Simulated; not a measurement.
CoSi2 (fluorite or antifluorite type, Fm-3m), PBE in a plane-wave PAW code, all energies at zero smearing, with the estimated change up to a 700 eV cutoff added, with one set of potentials and settings (totals compare only within such a set). Cell of 3 atoms (1 Co, 2 Si): -6399.178 eV.

```tsv
element	reference phase	E (eV/atom)
Co	P6_3/mmc, 2 atoms in the cell, spin-polarised	-5126.1613
Si	Fd-3m, 2 atoms in the cell	-635.8114
```

Formation energy per atom, worked out: (-6399.178 − 1×(-5126.1613) − 2×(-635.8114))/3 = -0.465 eV/atom (-45 kJ per mol of atoms), at 0 K, without zero-point energy or fitted corrections.

Measured, for comparison: ΔH_f (eV/atom) -0.36 [room temperature; 298 K; as given in Amanda Wang, Ryan Kingsbury, Matthew McDermott et al., Scientific Reports (2021), doi:10.1038/s41598-021-94550-5] against -0.46. The calculation is for a static lattice.

The cell was relaxed with PBE under the symmetry of its start. No spin polarisation was allowed. The references are the lowest solids computed at this level, not always the standard phases.

Potentials: the earlier of the program's two PAW sets.
